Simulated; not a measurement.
# SO2F2: shape, modes and thermochemistry

The task is to find a stationary geometry of SO2F2, check the end point by its vibrations and derive ideal-gas thermochemistry.

Program: an electronic-structure code, Gaussian basis. Level of theory: RKS PBE0-D4/def2-TZVP. These are calculated values, not measurements.

Plan: relaxation at PBE0-D4/def2-TZVP; harmonic vibrations at the same level.

1 further run of the same task is left out (set aside as unsound or not needed).

### 1 Starting geometry

5 atoms, charge 0, spin multiplicity 1.

Atoms are counted from 1 here; the program's logs count them from 0.

Bond lengths: O1–S2 1.400 Å, S2–O3 1.400 Å, S2–F4 1.598 Å, S2–F5 1.598 Å. Angles: O1–S2–O3 124.9°, O1–S2–F4 108.5°, O1–S2–F5 108.5°, O3–S2–F4 108.5°, O3–S2–F5 108.5°, F4–S2–F5 93.3°.

As a file:

```
atom    x (Å)    y (Å)    z (Å)
  O1  -0.3754  -0.1669   1.4342
  S2   0.0830  -0.1134   0.1124
  O3   1.1385  -0.8762  -0.4018
  F4  -1.1719  -0.2603  -0.8660
  F5   0.3258   1.4168  -0.2788
```

The start is a GFN2-xTB geometry.

### 2 Optimising with PBE0-D4/def2-TZVP

in.yaml reads:

```yaml
crystal:
  periodic: [false, false, false]
  atoms:
    - {symbol: O, position_ang: [-0.375390, -0.166860, 1.434150]}
    - {symbol: S, position_ang: [0.083020, -0.113450, 0.112410]}
    - {symbol: O, position_ang: [1.138490, -0.876200, -0.401770]}
    - {symbol: F, position_ang: [-1.171910, -0.260260, -0.865960]}
    - {symbol: F, position_ang: [0.325790, 1.416770, -0.278840]}
basis:
  gaussian: {orbitals: def2-TZVP}
hamiltonian: {xc: pbe0, dispersion: d4}
relax: {f_tol: 0.005, max_steps: 150}
```

The runs that follow: Harmonic vibrations.

**Question.** What will the summary of the whole plan be? Wanted: point group; shift from the start; total energy; dispersion term; dipole moment; lowest, highest wavenumber; zero-point energy.

**Answer**, as computed:

| quantity | value |
| --- | --- |
| point group | C2v |
| steps | 6 |
| shift from the start (rms) | 0.033 Å |
| total energy | -20354.4535 eV |
| dispersion term | -83 meV |
| dipole moment | 1.14 D |
| lowest, highest wavenumber | 381, 1538 cm⁻¹ |
| zero-point energy | 10.0 kcal/mol |
| entropy at 298.15 K | 283.8 J/(mol K) |

**Reading.** The relaxed geometry lies 0.03 Å (rms) from the start; the bond that changed most is S2–F4, from 1.598 to 1.539 Å. No mode is imaginary: a true minimum at this level. The stiffest mode, 1538 cm⁻¹, is an S–O stretch. Harmonic hybrid wavenumbers usually lie a few per cent above measured fundamentals. The largest Mulliken charge, +0.99 e, sits on S2.

**Sources of the measured values.**

From NIST CCCBDB Release 22 (SRD 101), experimental dipoles, for the gas of F2O2S: dipole moment 1.12 D.

CRC Handbook of Chemistry and Physics reports, for the gas of F2O2S at 298.15 K: entropy 284 J/mol/K.

Cost: 3 timed runs behind this (inputs of 5 atoms) needed 1.9 to 19 s of wall time each, on 2 threads (processor not recorded). Of these: PBE0-D4/def2-TZVP relaxation, 16 s; PBE0-D4/def2-TZVP vibrational analysis, 19 s. This isn't a like-for-like benchmark. The program was a development build.
